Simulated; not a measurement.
PtS2 (CdI2 type, P-3m1), the unnamed program at the r²SCAN level (PAW), all energies at zero smearing, with the estimated change up to a 700 eV cutoff added, with one set of potentials and settings (totals compare only within such a set). Cell of 3 atoms (1 Pt, 2 S): -14351.234 eV.

| element | reference phase | E (eV/atom) |
|---|---|---|
| Pt | Fm-3m, 1 atoms in the cell | -12538.2501 |
| S | P2/c, 32 atoms in the cell | -905.8150 |

Formation energy per atom, worked out: (-14351.234 − 1×(-12538.2501) − 2×(-905.8150))/3 = -0.451 eV/atom (-44 kJ per mol of atoms), at 0 K, without zero-point energy or fitted corrections.

Measured, for comparison: ΔH_f (eV/atom) -0.38 [room temperature; 298 K; as given in Yubo Zhang, Daniil A. Kitchaev, Julia Yang et al., npj Computational Materials (2018), doi:10.1038/s41524-018-0065-z] against -0.45. The calculation is for a static lattice.

Symmetry was held in the r²SCAN relaxation. No spin polarisation was allowed. A crystal of weakly bound layers computed without a dispersion correction: the cell and the soft elastic constants depend strongly on that. The references are the lowest solids computed at this level, not always the standard phases. Scalar-relativistic: spin–orbit coupling is off unless named, which matters more the heavier the elements.

Potentials: the earlier of the program's two PAW sets. The files were generated under PBE; for other functionals the program regenerates the frozen cores, and for LDA and PBEsol the local potential too.
